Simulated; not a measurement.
# LiNa (triplet): correlated methods under varied settings, part 2 of 2

Gaussian basis; the settings change from run to run.

## Step 7: CCSDT on ROHF/cc-pVDZ

Input file in.yaml:

```yaml
crystal:
  periodic: [false, false, false]
  atoms:
    - {symbol: Li, position_ang: [0.000000, 0.000000, 0.000000]}
    - {symbol: Na, position_ang: [0.000000, 0.000000, 3.318000]}
basis:
  gaussian: {orbitals: cc-pVDZ}
magnetization: {spin_polarized: false, initial_magnetization: 2}
correlation: {method: ccsdt, electrons: outside_noble_gas}
scf: {omitted_lower_state_checks: [cluster_reference]}
```

Launch:

```sh
dft run in.yaml --threads 1 --pin off --events-out ev --progress --plain --max-ram 2393MiB
```

Log:

```text
Functional definition: HF
  name "HF"
  cite "Fock, Z. Phys. 61, 126 (1930) doi:10.1007/BF01340294"
  parent pbe
  exchange = exact_x
  correlation = 0
these checks for a lower state are left out or cut short: cluster_reference
561 factors; integrals over basis functions are off by at most 2.2e-7 eV
mean field evaluation 1: about -4606.0430 eV, gradient 2.1e0 eV
mean field evaluation 2: about -4606.0465 eV, gradient 2.1e0 eV
mean field evaluation 4: about -4606.2790 eV, gradient 6.8e-2 eV
mean field evaluation 8: about -4606.2787 eV, gradient 6.0e-7 eV
mean field evaluation 16: about -4605.6341 eV, gradient 4.4e-4 eV
mean field evaluation 32: about -4605.5849 eV, gradient 5.0e0 eV
mean field -4606.27872936 eV, -169.2776210560 hartree, gradient 2.4e-6 eV, S^2 2.000000; 9 other end points of the search recorded, 0 dependent functions left out
6 core orbitals not correlated: weight in the atoms' cores, before any rotation towards them, 1.000 or more for the frozen orbitals, at most 0.000 for the correlated occupied ones
reference -4606.27872936 eV, -169.2776210560 hartree; 2, 0 occupied and 24, 26 virtual orbitals, 561 factors
second order -0.04908976 eV of doubles, -0.00000000 eV of singles
cycle   1  -0.07286514 eV  change   -2.4e-2 eV  update   2.9e-2
cycle   2  -0.10074567 eV  change   -2.8e-2 eV  update   1.8e-2
cycle   3  -0.10348275 eV  change   -2.7e-3 eV  update   4.7e-3
cycle   4  -0.10398492 eV  change   -5.0e-4 eV  update   9.0e-4
cycle   5  -0.10372497 eV  change    2.6e-4 eV  update   3.1e-4
cycle   6  -0.10397351 eV  change   -2.5e-4 eV  update   1.4e-4
cycle   7  -0.10380227 eV  change    1.7e-4 eV  update   7.3e-5
cycle   8  -0.10386676 eV  change   -6.4e-5 eV  update   4.3e-5
cycle   9  -0.10386934 eV  change   -2.6e-6 eV  update   6.6e-6
cycle  10  -0.10387154 eV  change   -2.2e-6 eV  update   1.7e-6
cycle  11  -0.10387101 eV  change    5.3e-7 eV  update   4.4e-7
cycle  12  -0.10387100 eV  change    6.7e-9 eV  update   9.6e-8
Total energy: -4606.38260036 eV, -169.2814382449 hartree
Checks for a lower state left out: cluster_reference
```

It took 1.7 s on 1 thread of Intel Xeon at 2.80GHz, shared host.

From the report: correlation -0.1039 eV; T1 0.014; largest double amplitude 0.05.

## Step 8: CCSDT on ROHF/STO-3G

Input file in.yaml:

```yaml
crystal:
  periodic: [false, false, false]
  atoms:
    - {symbol: Li, position_ang: [0.000000, 0.000000, 0.000000]}
    - {symbol: Na, position_ang: [0.000000, 0.000000, 3.318000]}
basis:
  gaussian: {orbitals: STO-3G}
magnetization: {spin_polarized: false, initial_magnetization: 2}
correlation: {method: ccsdt, electrons: all, diis_vectors: 2}
scf: {omitted_lower_state_checks: [cluster_reference]}
```

Launched as before.

Log:

```text
Functional definition: HF
  name "HF"
  cite "Fock, Z. Phys. 61, 126 (1930) doi:10.1007/BF01340294"
  parent pbe
  exchange = exact_x
  correlation = 0
these checks for a lower state are left out or cut short: cluster_reference
210 factors; integrals over basis functions are off by at most 3.4e-8 eV
mean field evaluation 1: about -4548.2501 eV, gradient 9.6e0 eV
mean field evaluation 2: about -4548.3895 eV, gradient 9.6e0 eV
mean field evaluation 4: about -4548.6069 eV, gradient 1.9e-1 eV
mean field evaluation 8: about -4548.6076 eV, gradient 7.8e-4 eV
mean field evaluation 16: about -4548.1160 eV, gradient 1.7e-6 eV
mean field evaluation 32: about -4548.5695 eV, gradient 4.9e-1 eV
mean field -4548.60760093 eV, -167.1582461773 hartree, gradient 6.5e-6 eV, S^2 2.000000; 7 other end points of the search recorded, 0 dependent functions left out
reference -4548.60760093 eV, -167.1582461773 hartree; 8, 6 occupied and 6, 8 virtual orbitals, 210 factors
second order -1.08378372 eV of doubles, -0.00033509 eV of singles
cycle   1  -1.08023137 eV  change    3.9e-3 eV  update   2.9e-2
cycle   2  -1.14637836 eV  change   -6.6e-2 eV  update   9.4e-3
cycle   3  -1.16225568 eV  change   -1.6e-2 eV  update   3.2e-3
cycle   4  -1.16357278 eV  change   -1.3e-3 eV  update   1.0e-3
cycle   5  -1.16182906 eV  change    1.7e-3 eV  update   2.3e-4
cycle   6  -1.16193967 eV  change   -1.1e-4 eV  update   5.6e-5
cycle   7  -1.16185292 eV  change    8.7e-5 eV  update   1.5e-5
cycle   8  -1.16183988 eV  change    1.3e-5 eV  update   4.8e-6
cycle   9  -1.16183907 eV  change    8.1e-7 eV  update   1.6e-6
Total energy: -4549.76944000 eV, -167.2009429756 hartree
Checks for a lower state left out: cluster_reference
```

Wall time 1.9 s (1 thread of Intel Xeon at 2.80GHz, shared host).

From the report: correlation -1.1618 eV; T1 0.005; largest double amplitude 0.03.

## Step 9: NEVPT2(2,8)/6-31++G**

Input file in.yaml:

```yaml
crystal:
  periodic: [false, false, false]
  atoms:
    - {symbol: Li, position_ang: [0.000000, 0.000000, 0.000000]}
    - {symbol: Na, position_ang: [0.000000, 0.000000, 3.318000]}
basis:
  gaussian: {orbitals: "6-31++G**"}
magnetization: {spin_polarized: false, initial_magnetization: 2}
correlation: {method: sc_nevpt2, electrons: outside_noble_gas, active_space: {window: {electrons: 2, orbitals: 8}}}
accuracy: high
```

Launched as before.

Log:

```text
Functional definition: HF
  name "HF"
  cite "Fock, Z. Phys. 61, 126 (1930) doi:10.1007/BF01340294"
  parent pbe
  exchange = exact_x
  correlation = 0
674 factors; integrals over basis functions are off by at most 2.9e-9 eV
mean field evaluation 1: about -4605.6374 eV, gradient 2.2e0 eV
mean field evaluation 2: about -4605.6417 eV, gradient 2.2e0 eV
mean field evaluation 4: about -4605.9275 eV, gradient 5.5e-1 eV
mean field evaluation 8: about -4605.9357 eV, gradient 2.8e-3 eV
mean field evaluation 16: about -4605.5645 eV, gradient 1.4e0 eV
mean field evaluation 32: about -4605.1484 eV, gradient 1.2e0 eV
mean field -4605.93569255 eV, -169.2650146860 hartree, gradient 3.6e-8 eV, S^2 2.000000; 7 other end points of the search recorded, 0 dependent functions left out
reference -4605.93569255 eV, -169.2650146860 hartree; 8, 6 occupied and 34, 36 virtual orbitals, 674 factors
state -4606.03112711 eV, -169.2685218411 hartree
state -4606.03112711 eV, -169.2685218411 hartree; corrected -4606.03187073 eV, -169.2685491689 hartree
Total energy: -4606.03187073 eV, -169.2685491689 hartree
```

It took 2.5 s on 1 thread of Intel Xeon at 2.80GHz, shared host.

From the report: 24 determinants; active occupations 0.99, 0.99, 0.01, 0.01, 0.00, 0.00, 0.00, 0.00.

## Step 10: CCSD(T) on ROHF/def2-TZVP

Input file in.yaml:

```yaml
crystal:
  periodic: [false, false, false]
  atoms:
    - {symbol: Li, position_ang: [0.000000, 0.000000, 0.000000]}
    - {symbol: Na, position_ang: [0.000000, 0.000000, 3.318000]}
basis:
  gaussian: {orbitals: def2-TZVP}
magnetization: {spin_polarized: false, initial_magnetization: 2}
correlation: {method: ccsd_t, electrons: outside_noble_gas}
```

The command is unchanged.

Log:

```text
Functional definition: HF
  name "HF"
  cite "Fock, Z. Phys. 61, 126 (1930) doi:10.1007/BF01340294"
  parent pbe
  exchange = exact_x
  correlation = 0
439 factors; integrals over basis functions are off by at most 2.1e-4 eV
mean field evaluation 1: about -4606.0150 eV, gradient 2.1e0 eV
mean field evaluation 2: about -4606.0155 eV, gradient 2.1e0 eV
mean field evaluation 4: about -4606.2395 eV, gradient 1.8e-1 eV
mean field evaluation 8: about -4606.2397 eV, gradient 1.6e-6 eV
mean field evaluation 16: about -4606.2389 eV, gradient 1.8e-1 eV
mean field evaluation 32: about -4606.2443 eV, gradient 1.8e-1 eV
mean field evaluation 64: about -4605.5134 eV, gradient 1.4e-5 eV
mean field evaluation 96: about -4603.8305 eV, gradient 6.4e-1 eV
mean field evaluation 128: about -4603.2360 eV, gradient 5.9e-1 eV
mean field evaluation 160: about -4603.2803 eV, gradient 1.5e-1 eV
mean field evaluation 192: about -4605.5133 eV, gradient 1.8e-2 eV
mean field evaluation 224: about -4603.7996 eV, gradient 1.2e0 eV
mean field -4606.23969986 eV, -169.2761867484 hartree, gradient 1.3e-6 eV, S^2 2.000000; 14 other end points of the search recorded, 0 dependent functions left out
mean field evaluation 256: about -4606.2415 eV, gradient 2.2e-4 eV
mean field evaluation 288: about -4605.5201 eV, gradient 8.3e-3 eV
determinant -4606.23969986 eV, -169.2761867484 hartree, with singles and doubles -4606.33302102 eV, -169.2796162379 hartree
determinant -4605.51336215 eV, -169.2494943298 hartree, with singles and doubles -4605.62493600 eV, -169.2535945932 hartree
determinant -4604.99547622 eV, -169.2304623732 hartree, with singles and doubles -4605.12600428 eV, -169.2352591907 hartree
determinant -4603.79420713 eV, -169.1863165484 hartree, with singles and doubles -4603.92054468 eV, -169.1909593676 hartree
determinant -4603.45101629 eV, -169.1737045175 hartree, with singles and doubles -4603.54443296 eV, -169.1771375166 hartree
determinant -4603.28499634 eV, -169.1676033969 hartree, with singles and doubles -4603.49362094 eV, -169.1752702095 hartree
determinant -4603.23615218 eV, -169.1658084071 hartree, with singles and doubles -4603.31178369 eV, -169.1685878137 hartree
6 core orbitals not correlated: weight in the atoms' cores, before any rotation towards them, 1.000 or more for the frozen orbitals, at most 0.000 for the correlated occupied ones
reference -4606.23969986 eV, -169.2761867484 hartree; 2, 0 occupied and 38, 40 virtual orbitals, 439 factors
second order -0.04483086 eV of doubles, -0.00000000 eV of singles
cycle   1  -0.09436071 eV  change   -5.8e-3 eV  update   9.2e-3
cycle   2  -0.09623237 eV  change   -1.9e-3 eV  update   4.8e-3
cycle   3  -0.09709692 eV  change   -8.6e-4 eV  update   1.2e-3
cycle   4  -0.09734841 eV  change   -2.5e-4 eV  update   3.8e-4
cycle   5  -0.09738933 eV  change   -4.1e-5 eV  update   1.1e-4
cycle   6  -0.09739468 eV  change   -5.4e-6 eV  update   3.0e-5
cycle   7  -0.09739488 eV  change   -2.0e-7 eV  update   1.1e-5
cycle   8  -0.09739430 eV  change    5.8e-7 eV  update   4.9e-6
cycle   9  -0.09739378 eV  change    5.2e-7 eV  update   1.9e-6
perturbative correction 0.00000000 eV, 0.0000000000 hartree
Total energy: -4606.33709363 eV, -169.2797659036 hartree
```

Wall time 4.1 s (1 thread of Intel Xeon at 2.80GHz, shared host).

From the report: correlation -0.0974 eV; T1 0.013; largest double amplitude 0.06.

## Step 11: All runs side by side

 † marks a result that the program doubts.

| level | correlated | functions | energy (eV) | time |
| --- | --- | --- | --- | --- |
| CCSD(T) on ROHF/cc-pVTZ-DK | outside noble gas | 64 | -4612.2362 | 7 s |
| CASCI(2,5)/def2-mTZVP |  | 22 | -4606.2222 | 0.21 s |
| MP2 on UHF/def2-TZVP | all | 46 | -4611.6346 | 0.85 s |
| MP2 on ROHF/aug-cc-pVDZ | outside noble gas | 50 | -4606.3300 | 2.3 s |
| NEVPT2(6,5)/STO-3G † | all | 14 | -4549.6808 | 0.69 s |
| CCSDT on ROHF/cc-pVDZ | outside noble gas | 32 | -4606.3826 | 1.7 s |
| CCSDT on ROHF/STO-3G | all | 14 | -4549.7694 | 1.9 s |
| NEVPT2(2,8)/6-31++G** | outside noble gas | 42 | -4606.0319 | 2.5 s |
| CCSD(T) on ROHF/def2-TZVP | outside noble gas | 46 | -4606.3371 | 4.1 s |

## Step 12: What came out

This closing draws on all 2 parts.

| quantity | value |
| --- | --- |
| runs | 9 |
| quickest | CASCI(2,5)/def2-mTZVP, 0.21 s |
| slowest | CCSD(T) on ROHF/cc-pVTZ-DK, 7 s |

In words: Total energies in different bases, with other cores or another treatment of relativity can't be set against each other. CCSD(T) on ROHF/cc-pVTZ-DK took 33 times as long as CASCI(2,5)/def2-mTZVP; the jobs differ in more than the method.

Huber and Herzberg's tables give the ground state of this molecule as 1Σ; the runs here treat another spin state.
